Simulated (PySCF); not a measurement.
**C3H3F3: NMR shifts**

Aim: predict the NMR shifts of C3H3F3 (`C=CC(F)(F)F`).

The runs use PySCF 2.14.0, with density-fitted response routines of our own; the level of theory stands in each step. All values are computed, except where a source is named. Atoms count from 0, in the outputs and in this text.

**1. The molecule as given**

9 atoms, charge 0, multiplicity 1; geometry from: GFN2-xTB.

Bonds of the start (Å): C0–C1 1.32, C1–C2 1.50, C2–F3 1.34, C2–F4 1.35, C2–F5 1.35, C0–H6 1.08, C0–H7 1.08, C1–H8 1.08.

**2. Nuclear shieldings: PBE0/pcSseg-1**

What the job is given:

```
{"job": {"kind": "nmr", "xc": "PBE0", "basis": "pcSseg-1"}, "charge": 0, "multiplicity": 1}
C      1.346348     0.302930    -0.315429
C      0.343457    -0.492589     0.000950
C     -1.055391     0.002869     0.208005
F     -1.186838     1.324802     0.043035
F     -1.921395    -0.577875    -0.642717
F     -1.504879    -0.276234     1.445315
H      2.340057    -0.083098    -0.458285
H      1.209865     1.364262    -0.441343
H      0.442337    -1.559073     0.135289
```

With the program's defaults for keys left out, this is: GIAO PBE0/pcSseg-1 NMR shielding, non-relativistic, gas phase.

The run is started by

```console
$ OMP_NUM_THREADS=1 python probes_run.py task.json out
```

The driver reads the jobs from task.json and runs them one after another.

What will the session give for the following? ¹³C shifts against TMS (PBE0/pcSseg-1); ¹H shifts against TMS (PBE0/pcSseg-1); ¹⁹F shifts against CFCl3 (PBE0/pcSseg-1, means over atoms taken as alike). Wanted: ¹³C shifts against TMS; ¹H shifts against TMS; ¹⁹F shifts against CFCl3.

**Answer**, as computed:

| quantity | value |
| --- | --- |
| ¹³C shifts against TMS (PBE0/pcSseg-1) | 135.8, 131.8, 131.0 ppm |
| ¹H shifts against TMS (PBE0/pcSseg-1) | 6.35, 6.15, 6.00 ppm |
| ¹⁹F shifts against CFCl3 (PBE0/pcSseg-1, means over atoms taken as alike) | -84.4 ppm |
| measured, and computed on the same scale | H8 δ 5.90, 6.15; H6 δ 5.56, 6.00; H7 δ 5.85, 6.35; F3 δ -66.9, -84.4 ppm |

C1 (alkene CH) lies farthest downfield among carbon, at 135.8 ppm; as expected for a trigonal carbon in a double bond. At PBE0/pcSseg-1: The widest tensor belongs to C0: span 241 ppm, with a paramagnetic part of -198 ppm. 3 measured ¹H shifts can be compared: mean absolute error 0.40 ppm, mean signed error +0.40 ppm. The one measured ¹⁹F shift is missed by -17.5 ppm (computed less measured, unscaled). Vibration, temperature and solvent are missing from the calculation, and it holds one conformer, so part of the miss against the measured shifts is not the functional's.

**Sources of the measured values.**

Pretsch, Buehlmann, Badertscher, Structure Determination of Organic Compounds, 4th ed. (2009) reports, for a solution: ¹H shift of H8 against TMS 5.9 ppm; ¹H shift of H6 against TMS 5.56 ppm; ¹H shift of H7 against TMS 5.85 ppm.

G. Saielli, R. Bini, A. Bagno, Computational 19F NMR. 2. Organic compounds, RSC Adv. 2014, ESI (exp. from Berger-Braun-Kalinowski 1994 and Everett 1995) reports: ¹⁹F shift of F3, F4, F5 against CFCl3 (phase not stated) -66.9 ppm.

Cost: the PBE0/pcSseg-1 NMR shielding run behind this (9 atoms in its input) needed 8.5 s on one thread (processor not recorded).
